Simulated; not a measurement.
We consider rock-salt RbF, described by LDA (PAW).

Total energies, extrapolated to zero smearing (they compare only within this program, potentials and cutoff; free atoms with spin allowed, lowest state found):

| system | energy (eV/atom) |
|---|---|
| rock-salt RbF, relaxed | -1983.5821 |
| free Rb atom | -3169.8336 |
| free F atom | -789.0017 |

**Question.** Work out the cohesive energy per atom.

**Answer.** E_coh = [1 × (-3169.8336) + 1 × (-789.0017)]/2 − (-1983.5821) = 4.16 eV/atom. The reference value is 3.76 ± 0.007 eV/atom (measured, zero-point energy (Debye estimate) added; relative to neutral atoms; as tabulated in Doll and Stoll (1998), arXiv:cond-mat/9801031), a difference of +0.40 eV/atom.

The PAW data were made under PBE.
